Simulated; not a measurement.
## Grey tin (α-Sn)

Level of theory: BLYP (plane waves, PAW).

Numerical settings: plane-wave cutoff 520 eV, 10×10×10 k mesh, Fermi–Dirac smearing 0.01 eV, scalar-relativistic PAW data made under PBE.

Cell: measured lattice: a = b = c = 6.4830 Å, α = β = γ = 90.00°.

```yaml
band_gap: zero (no gap)
width_of_the_whole_s_p_valence_band: 10.75 eV
```

Measured, for comparison: band gap 0 eV (temperature not stated, not corrected to a static lattice; as tabulated in Das et al. (2018), arXiv:1807.05623).

Note: cell and atoms aren't relaxed at this level (pressure 6.0 GPa).

Spin–orbit coupling is not included; it can open a gap where bands touch, and shift volumes and moduli.
